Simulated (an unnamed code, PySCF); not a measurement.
A calculation on rock-salt MgO returned lattice constant a 4.247 Å, bulk modulus 152 GPa.

For reference: lattice constant a 4.189 Å (measured, static lattice: zero-point anharmonic expansion removed; as tabulated in Mejia-Rodriguez and Trickey (2018), arXiv:1807.09216); bulk modulus 170 GPa (measured, 0 K value with the zero-point phonon effect removed; as tabulated in Mejia-Rodriguez and Trickey (2018), arXiv:1807.09216).

Task: Which level of theory produced these numbers?
(A) MP2 (PySCF)
(B) r²SCAN (unnamed code)
(C) Hartree–Fock (unnamed code)
(D) B3LYP (VWN-RPA form) (unnamed code)

Result: A, MP2 (PySCF)

The others give: Hartree–Fock 4.184 Å, 182 GPa; B3LYP (VWN-RPA form) 4.223 Å, 161 GPa; r²SCAN 4.204 Å, 167 GPa.

The MP2 values are extrapolated in basis and k-mesh, with Mg 2s and 2p left uncorrelated, and are uncertain by at least 0.02 Å and 3 %, so the lattice constant alone hardly tells MP2 from B3LYP.

Unless a cell is named, each level is at its own relaxed cell (B3LYP (VWN-RPA form) 9.42, Hartree–Fock 9.15, MP2 9.57, r²SCAN 9.29 Å³/atom).

The unnamed code's density-functional and Hartree–Fock values are scalar-relativistic unless marked +SOC, with PAW data made under PBE.
